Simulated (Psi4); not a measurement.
# C3H3NO (isoxazole) at PBE/def2-SVP

Aim: the vertical singlet–triplet gap of C3H3NO (isoxazole) at PBE/def2-SVP, from 2 runs. 

Program for the calculation: Psi4 1.11.

**Experimental background.**

From NIST CCCBDB, for the gas: dipole moment 2.9 D.

The runs below are set against these values where they give the same quantity.

**1. The molecule**

C3H3NO has 8 atoms, charge 0, and is taken as a singlet. As SMILES, `c1cnoc1`. The shape is that of a PBE0-D4/def2-TZVP optimisation.

Bond lengths: C1–C2 1.416 Å, C2–N3 1.302 Å, N3–O4 1.373 Å, C1–C5 1.352 Å, O4–C5 1.333 Å, C1–H6 1.076 Å, C2–H7 1.080 Å, C5–H8 1.079 Å. Some angles: C1–C2–N3 112.0°, C2–C1–C5 102.7°, C2–N3–O4 105.7°, N3–O4–C5 109.2°, C1–C5–O4 110.4°, C1–C2–H7 129.0°, N3–C2–H7 119.0°, C2–C1–H6 128.9°, C5–C1–H6 128.4°, C1–C5–H8 133.5°.

**2. A single-point energy at PBE/def2-SVP**

Input file job.dat:

```
memory 2200 MB

molecule mol {
  0 1
  C     -0.84765555     0.61212009     1.04035092
  C      1.75818229     0.00801244     1.06848895
  N      2.49398495    -1.00476738    -1.05034757
  O      0.38134673    -1.10057649    -2.55190506
  C     -1.57508672    -0.13929171    -1.29075853
  H     -1.97797633     1.45869849     2.50422727
  H      3.12273463     0.27750628     2.56277098
  H     -3.35552999    -0.11172061    -2.28282695
  units au
  symmetry c1
}

set globals {
  basis                def2-SVP
  puream               true
  e_convergence        1e-09
  d_convergence        1e-08
  scf_type             pk
  dft_radial_points    99
  dft_spherical_points 590
}

E, wfn = energy("pbe", return_wfn=True)
oeprop(wfn, "MULLIKEN_CHARGES", "DIPOLE", "MAYER_INDICES")
```

The run is started by

```sh
$ psi4 -i job.dat -o job.out -n 1
```

job.out:

```text
[...]
  Running in c1 symmetry.
[...]
  Nuclear repulsion =  163.234937957522419
[...]
  Multiplicity = 1
[...]
  Nalpha       = 18
  Nbeta        = 18
[...]
    Number of basis functions: 85
[...]
   @RKS iter   1:  -245.26552917021087    1.81552e-01   8.68062e-03 ADIIS/DIIS
[...]
   @RKS iter  13:  -245.57416998420763   -2.84217e-13   1.53400e-09 DIIS
[...]
    Orbital Energies [Eh]
    ---------------------
    Doubly Occupied:
       1A    -18.851300     2A    -14.034538     3A     -9.962564
       4A     -9.930681     5A     -9.911448     6A     -1.064821
       7A     -0.790364     8A     -0.725807     9A     -0.577344
      10A     -0.533455    11A     -0.495005    12A     -0.431466
      13A     -0.411054    14A     -0.376799    15A     -0.346851
      16A     -0.274793    17A     -0.255596    18A     -0.245074
[...]
  @RKS Final Energy:  -245.57416998420763
   => Energetics <=
    Nuclear Repulsion Energy =            163.2349379575224191
    One-Electron Energy =                -655.9172356025717363
    Two-Electron Energy =                 279.6558927678772761
    DFT Exchange-Correlation Energy =     -32.5477651070356018
    Empirical Dispersion Energy =           0.0000000000000000
    VV10 Nonlocal Energy =                  0.0000000000000000
    Total Energy =                       -245.5741699842076287
[...]
 Multipole Moments:
 ------------------------------------------------------------------------------------
     Multipole            Electronic (a.u.)      Nuclear  (a.u.)        Total (a.u.)
 ------------------------------------------------------------------------------------
 L = 1.  Multiply by 2.5417464519 to convert [e a0] to [Debye]
 Dipole X            :          0.9696480           -1.7646053           -0.7949573
 Dipole Y            :         -0.9127095            1.3282206            0.4155111
 Dipole Z            :         -1.7267124            2.3020241            0.5753116
 Magnitude           :                                                    1.0656407
[...]
  Mulliken Charges: (a.u.)
   Center  Symbol    Alpha    Beta     Spin     Total
       1     C     3.04306  3.04306  0.00000 -0.08612
       2     C     2.98349  2.98349  0.00000  0.03302
       3     N     3.51572  3.51572  0.00000 -0.03144
       4     O     4.07223  4.07223  0.00000 -0.14445
       5     C     2.92223  2.92223  0.00000  0.15554
       6     H     0.49190  0.49190  0.00000  0.01620
       7     H     0.48812  0.48812  0.00000  0.02377
       8     H     0.48325  0.48325  0.00000  0.03350
   Total alpha = 18.00000, Total beta = 18.00000, Total charge = -0.00000
[...]
```

Run time: 13 s. Hardware: 1 thread of Intel Xeon 6975P-C (Granite Rapids), shared host; peak memory 1.3 GiB.

**3. The triplet: energy and gradient at UPBE/def2-SVP**

Input file calc.in:

```
memory 2200 mb

molecule molecule1 {
  0 3
  C     -0.448560     0.323920     0.550530
  C      0.930390     0.004240     0.565420
  N      1.319760    -0.531700    -0.555820
  O      0.201800    -0.582400    -1.350410
  C     -0.833500    -0.073710    -0.683040
  H     -1.046700     0.771910     1.325180
  H      1.652480     0.146850     1.356160
  H     -1.775670    -0.059120    -1.208020
  symmetry c1
  no_reorient
  no_com
}

set basis def2-SVP
set reference uks
set puream true
set e_convergence 1e-09
set d_convergence 1e-08
set scf_type pk
set dft_radial_points 99
set dft_spherical_points 590
set maxiter 100

result, w = gradient('pbe', return_wfn=True)
oeprop(w, 'LOWDIN_CHARGES', 'MAYER_INDICES', 'WIBERG_LOWDIN_INDICES', title='PBE')
print_variables()
```

The run is started by

```sh
$ psi4 calc.in calc.out -n 1
```

calc.out:

```text
[...]
  Running in c1 symmetry.
[...]
  Nuclear repulsion =  163.234937886491196
[...]
  Multiplicity = 3
[...]
  Nalpha       = 19
  Nbeta        = 17
[...]
    Number of basis functions: 85
[...]
   @UKS iter   1:  -245.13410743622342    3.12974e-01   7.95935e-03 ADIIS/DIIS
[...]
   @UKS iter  18:  -245.40304631959890   -6.53699e-13   3.57282e-09 DIIS
[...]
   @S^2 Observed:                2.006287069E+00
[...]
    Orbital Energies [Eh]
    ---------------------
    Alpha Occupied:
       1A    -18.809722     2A    -14.045241     3A     -9.960008
       4A     -9.936593     5A     -9.926322     6A     -1.060933
       7A     -0.798692     8A     -0.743955     9A     -0.581297
      10A     -0.540013    11A     -0.498381    12A     -0.443090
      13A     -0.418153    14A     -0.382831    15A     -0.334903
      16A     -0.288141    17A     -0.278791    18A     -0.267288
      19A     -0.072763
    Alpha Virtual:
      20A     -0.009675    21A      0.050412    22A      0.063375
      23A      0.089955    24A      0.107720    25A      0.142013
[...]
  @UKS Final Energy:  -245.40304631959890
   => Energetics <=
    Nuclear Repulsion Energy =            163.2349378864911955
    One-Electron Energy =                -655.7871032874036246
    Two-Electron Energy =                 279.7592710921469461
    DFT Exchange-Correlation Energy =     -32.6101520108334313
    Empirical Dispersion Energy =           0.0000000000000000
    VV10 Nonlocal Energy =                  0.0000000000000000
    Total Energy =                       -245.4030463195989000
[...]
 Multipole Moments:
 ------------------------------------------------------------------------------------
     Multipole            Electronic (a.u.)      Nuclear  (a.u.)        Total (a.u.)
 ------------------------------------------------------------------------------------
 L = 1.  Multiply by 2.5417464519 to convert [e a0] to [Debye]
 Dipole X            :        -15.1218124           14.3105369           -0.8112755
 Dipole Y            :         11.8028616          -11.3284546            0.4744070
 Dipole Z            :         20.7893163          -20.0750142            0.7143022
 Magnitude           :                                                    1.1804480
[...]
  -Total Gradient:
     Atom            X                  Y                   Z
    ------   -----------------  -----------------  -----------------
       1       -0.075392417104    -0.018072726322    -0.090586546389
       2        0.058890231343    -0.048476111376    -0.087302939763
       3       -0.062988283952     0.033982000411     0.048255834120
       4        0.001612623887     0.029553810798     0.075595924375
       5        0.068095972515     0.011766917745     0.070307676327
       6        0.005776210196    -0.005592606906    -0.010679766504
       7       -0.006212559167    -0.002676832655    -0.010461386544
       8        0.010222875494    -0.000486904310     0.004867776503
[...]
```

Run time: 31 s. Hardware: 1 thread of Intel Xeon 6975P-C (Granite Rapids), shared host; peak memory 1.3 GiB.

**4. Summary of results**

Level: PBE/def2-SVP.

| quantity | value |
| --- | --- |
| singlet: total energy | -245.57417 Eh |
| singlet: dipole moment | 2.71 D |
| singlet: HOMO energy | -6.67 eV |
| singlet: LUMO energy | -1.31 eV |
| singlet: HOMO–LUMO gap | 5.36 eV |
| triplet: total energy | -245.40305 Eh |
| triplet: dipole moment | 3.00 D |
| triplet: HOMO energy (highest over α and β) | -1.98 eV |
| triplet: ⟨S²⟩ | 2.006 |
| triplet: largest force on an atom | 6.131 eV/Å |
| vertical energy of the triplet above the singlet | 4.657 eV |

In words: At this shape the triplet lies 4.66 eV (449 kJ/mol) above the singlet. At PBE/def2-SVP: Experiment gives 2.90 D for the dipole moment (NIST CCCBDB), so the computed value is 0.19 D (7 %) too low.
